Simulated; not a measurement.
For pyrite PtSb2, BLYP (plane waves, PAW) gives:

```
Item                                                        Result
---------------------------------------------------------  -------
lattice constant a                                         6.704 Å
band gap at the measured cell (atoms relaxed with PBEsol)  0.00 eV
```

Q: What does HSE06 (PAW) give for the same quantities?

A: 
- lattice constant a: 6.465 Å (drops by 3.6 %)
- band gap at the measured cell (atoms relaxed with PBEsol): 0.10 eV (increases by 0.10 eV; read on a 4×4×4 k-mesh alone, which can miss the band edges, so the level's full gap may be smaller or closed, and closeness to the measured gap proves little)

For comparison: lattice constant a 6.44 Å (measured, temperature not stated, not corrected to a static lattice; as tabulated in Saeed et al. (2013), arXiv:1402.4256); band gap 0.11 eV (measured, low temperature, zero-point motion not removed; as tabulated in Saeed et al. (2013), arXiv:1402.4256).

Changes are worked out from the printed values.

Unless a cell is named, each level is at its own relaxed cell (BLYP 25.11, HSE06 22.51 Å³/atom).

Levels without +SOC leave out spin–orbit coupling, which shifts energies and cells of such heavy elements.

Levels without +SOC have no spin–orbit coupling; where heavier elements are present it shifts gaps, mostly down, and can invert bands. A gap of zero means that the bands touch or overlap. Density-functional gaps are differences of (generalised) Kohn–Sham levels.

The crystal itself was run without spin with BLYP, HSE06; a magnetic state was not tried in these runs.

Caveats: the cell is over a tenth larger than the published one: the level's own overestimate first of all, though another phase or state, or a fault of the published cell, is possible (BLYP). The program's density-functional and Hartree–Fock values are scalar-relativistic unless marked +SOC, with PAW data made under PBE.
